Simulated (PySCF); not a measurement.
# M06-2X/def2-TZVP run of C3H5FS (SMILES C[C@@H]1S[C@H]1F)

Aim: the vertical ionisation energy of C3H5FS at M06-2X/def2-TZVP, from 2 runs. 

The results are computed with PySCF 2.14.0.

## (1) The system as given

The species is C3H5FS (10 atoms), meant as a singlet with charge 0. SMILES: `C[C@@H]1S[C@H]1F`. The coordinates come from a GFN2-xTB relaxation.

Bond lengths: C1–C2 1.503 Å, C2–S3 1.819 Å, C2–C4 1.480 Å, S3–C4 1.795 Å, C4–F5 1.352 Å, C1–H6 1.089 Å, C1–H7 1.087 Å, C1–H8 1.087 Å, C2–H9 1.086 Å, C4–H10 1.086 Å. Some angles: C1–C2–S3 118.4°, C1–C2–C4 120.5°, S3–C2–C4 65.0°, C2–S3–C4 48.3°, C2–C4–S3 66.7°, C2–C4–F5 118.5°, S3–C4–F5 117.7°, C1–C2–H9 115.4°, S3–C2–H9 112.6°, C4–C2–H9 115.4°.

## (2) A single-point energy at M06-2X/def2-TZVP

The input, run.py:

```python
# C[C@@H]1S[C@H]1F
from pyscf import gto, dft

mol = gto.Mole()
mol.atom = [
    ('C', (0.175270, 1.182190, 0.477080)),
    ('C', (-0.395190, -0.196570, 0.298660)),
    ('S', (0.602010, -1.621210, 0.830730)),
    ('C', (0.080460, -1.070570, -0.796310)),
    ('F', (-0.824390, -1.827540, -1.456610)),
    ('H', (-0.337440, 1.879290, -0.184470)),
    ('H', (1.237380, 1.189550, 0.244510)),
    ('H', (0.041630, 1.515140, 1.503550)),
    ('H', (-1.444430, -0.302640, 0.557270)),
    ('H', (0.864710, -0.747630, -1.474410)),
]
mol.basis = 'def2-tzvp'
mol.max_memory = 1860
mol.verbose = 3
mol.build()

mf = dft.RKS(mol, xc='m06-2x')
mf.grids.level = 1
mf.conv_tol = 1e-10
mf.kernel()
if not mf.converged:
    mf = mf.newton().run(mf.mo_coeff, mf.mo_occ)

e_tot = mf.e_tot
print('Final energy', e_tot)
```

On the command line:

```sh
$ OMP_NUM_THREADS=1 python run.py
```

Output:

```text
converged SCF energy = -615.331725654545
Final energy -615.3317256545454
```

Wall time 41 s (1 thread of Arm Neoverse V1, shared host); peak memory 1.7 GiB.

## (3) The doublet cation

The input, input.py:

```python
from pyscf import gto, dft

system = gto.Mole()
system.atom = '''
C      0.331212     2.234015     0.901551
C     -0.746801    -0.371463     0.564386
S      1.137634    -3.063643     1.569852
C      0.152047    -2.023084    -1.504808
F     -1.557871    -3.453550    -2.752594
H     -0.637669     3.551343    -0.348598
H      2.338309     2.247924     0.462057
H      0.078669     2.863200     2.841298
H     -2.729577    -0.571907     1.053088
H      1.634065    -1.412816    -2.786231
'''
system.unit = 'bohr'
system.basis = 'def2-tzvp'
system.verbose = 4
system.max_memory = 1860
system.spin = 1
system.charge = 1
system.build()

ks = dft.UKS(system)
ks.xc = 'm06-2x'
ks.grids.level = 1
ks.conv_tol = 1e-10
ks.kernel()
if not ks.converged:
    ks = ks.newton().run(ks.mo_coeff, ks.mo_occ)

etot = ks.e_tot
print('Final energy', etot)
```

On the command line:

```sh
$ OMP_NUM_THREADS=1 python input.py
```

Output:

```text
PySCF version 2.14.0

[INPUT] num. atoms = 10
[INPUT] num. electrons = 47
[INPUT] charge = 1
[INPUT] spin (= nelec alpha-beta = 2S) = 1
[INPUT] symmetry False subgroup None
[INPUT] Mole.unit = bohr
[INPUT] Symbol           X                Y                Z      unit          X                Y                Z       unit  Magmom
[INPUT]  1 C      0.175269842383   1.182189826853   0.477080243682 AA    0.331212000000   2.234015000000   0.901551000000 Bohr   0.0
[INPUT]  2 C     -0.395190070292  -0.196569754300   0.298660209362 AA   -0.746801000000  -0.371463000000   0.564386000000 Bohr   0.0
[INPUT]  3 S      0.602009987168  -1.621210057995   0.830729902917 AA    1.137634000000  -3.063643000000   1.569852000000 Bohr   0.0
[INPUT]  4 C      0.080459807389  -1.070569948577  -0.796310100410 AA    0.152047000000  -2.023084000000  -1.504808000000 Bohr   0.0
[INPUT]  5 F     -0.824389830753  -1.827539956773  -1.456610015715 AA   -1.557871000000  -3.453550000000  -2.752594000000 Bohr   0.0
[INPUT]  6 H     -0.337439902910   1.879289783760  -0.184470117372 AA   -0.637669000000   3.551343000000  -0.348598000000 Bohr   0.0
[INPUT]  7 H      1.237379834889   1.189550152680   0.244510034546 AA    2.338309000000   2.247924000000   0.462057000000 Bohr   0.0
[INPUT]  8 H      0.041629842006   1.515140190306   1.503550151033 AA    0.078669000000   2.863200000000   2.841298000000 Bohr   0.0
[INPUT]  9 H     -1.444429943851  -0.302640151166   0.557270170693 AA   -2.729577000000  -0.571907000000   1.053088000000 Bohr   0.0
[INPUT] 10 H      0.864709959162  -0.747630030423  -1.474409949559 AA    1.634065000000  -1.412816000000  -2.786231000000 Bohr   0.0

nuclear repulsion = 227.696418904867
number of shells = 77
number of NR pGTOs = 287
number of NR cGTOs = 191
basis = def2-tzvp
ecp = {}

******** <class 'pyscf.dft.uks.UKS'> ********
method = UKS
initial guess = minao
damping factor = 0
level_shift factor = 0
DIIS = <class 'pyscf.scf.diis.CDIIS'>
diis_start_cycle = 1
diis_space = 8
diis_damp = 0
SCF conv_tol = 1e-10
SCF conv_tol_grad = None
SCF max_cycles = 50
direct_scf = True
direct_scf_tol = 1e-13
number electrons alpha = 24  beta = 23
XC library pyscf.dft.libxc version 7.0.0
    S. Lehtola, C. Steigemann, M. J.T. Oliveira, and M. A.L. Marques.,  SoftwareX 7, 1–5 (2018)
XC functionals = m06-2x
    Y. Zhao and D. G. Truhlar.,  Theor. Chem. Acc. 120, 215 (2008)
    Y. Zhao and D. G. Truhlar.,  Theor. Chem. Acc. 120, 215 (2008)
radial grids:
    Treutler-Ahlrichs [JCP 102, 346 (1995); DOI:10.1063/1.469408] (M4) radial grids

becke partition: Becke, JCP 88, 2547 (1988); DOI:10.1063/1.454033
pruning grids: <function nwchem_prune>
grids dens level: 1
symmetrized grids: False
atomic radii adjust function: <function treutler_atomic_radii_adjust>
small_rho_cutoff = 0
Set gradient conv threshold to 1e-05
tot grids = 39520
init E= -616.11425005518
[... the frontier-level lines of each cycle are left out ...]


cycle= 1 E= -614.892856074903  delta_E= 1.22  |g|= 0.434  |ddm|= 1.72
cycle= 2 E= -614.887161985459  delta_E= 0.00569  |g|= 0.529  |ddm|= 0.652
cycle= 3 E= -614.983965866544  delta_E= -0.0968  |g|= 0.0596  |ddm|= 0.32
cycle= 4 E= -614.985398948332  delta_E= -0.00143  |g|= 0.0239  |ddm|= 0.0745
cycle= 5 E= -614.985768362548  delta_E= -0.000369  |g|= 0.00672  |ddm|= 0.0288
cycle= 6 E= -614.985843463769  delta_E= -7.51e-05  |g|= 0.0038  |ddm|= 0.0111
cycle= 7 E= -614.985874378135  delta_E= -3.09e-05  |g|= 0.00173  |ddm|= 0.00789
cycle= 8 E= -614.985885634611  delta_E= -1.13e-05  |g|= 0.000973  |ddm|= 0.0054
cycle= 9 E= -614.985890126074  delta_E= -4.49e-06  |g|= 0.000562  |ddm|= 0.00369
cycle= 10 E= -614.985891841562  delta_E= -1.72e-06  |g|= 0.000306  |ddm|= 0.00253
cycle= 11 E= -614.985892378215  delta_E= -5.37e-07  |g|= 0.000143  |ddm|= 0.00183
cycle= 12 E= -614.98589242388  delta_E= -4.57e-08  |g|= 6.63e-05  |ddm|= 0.000462
cycle= 13 E= -614.985892431574  delta_E= -7.69e-09  |g|= 3.38e-05  |ddm|= 0.000171
cycle= 14 E= -614.98589243286  delta_E= -1.29e-09  |g|= 1.96e-05  |ddm|= 4.62e-05
cycle= 15 E= -614.985892433611  delta_E= -7.51e-10  |g|= 9.25e-06  |ddm|= 4.27e-05
cycle= 16 E= -614.985892433888  delta_E= -2.78e-10  |g|= 6.41e-06  |ddm|= 2.6e-05
cycle= 17 E= -614.985892434034  delta_E= -1.46e-10  |g|= 3.48e-06  |ddm|= 1.97e-05
cycle= 18 E= -614.985892434092  delta_E= -5.75e-11  |g|= 2.22e-06  |ddm|= 1.55e-05
Extra cycle  E= -614.985892434104  delta_E= -1.21e-11  |g|= 1.99e-06  |ddm|= 4.69e-06
converged SCF energy = -614.985892434104  <S^2> = 0.75460568  2S+1 = 2.0046004
Final energy -614.9858924341036
```

It took 1.8 min on 1 thread of Arm Neoverse V1, shared host; peak memory 1.7 GiB.

## (4) Results

Level: M06-2X/def2-TZVP.

| quantity | value |
| --- | --- |
| singlet C3H5FS: total energy | -615.33173 Eh |
| singlet C3H5FS: dipole moment | 2.34 D |
| singlet C3H5FS: HOMO energy | -8.21 eV |
| singlet C3H5FS: LUMO energy | 0.97 eV |
| singlet C3H5FS: HOMO–LUMO gap | 9.18 eV |
| doublet cation: total energy | -614.98589 Eh |
| doublet cation: HOMO energy (highest over α and β) | -16.25 eV |
| doublet cation: LUMO energy (lowest over α and β) | -10.43 eV |
| doublet cation: ⟨S²⟩ | 0.755 |
| vertical ionisation energy (to the doublet cation) | 9.411 eV |

In words: Removing an electron at fixed nuclei costs 9.41 eV (217 kcal/mol). −ε(HOMO) before ionisation, 8.21 eV, is 1.20 eV below this ionisation energy.
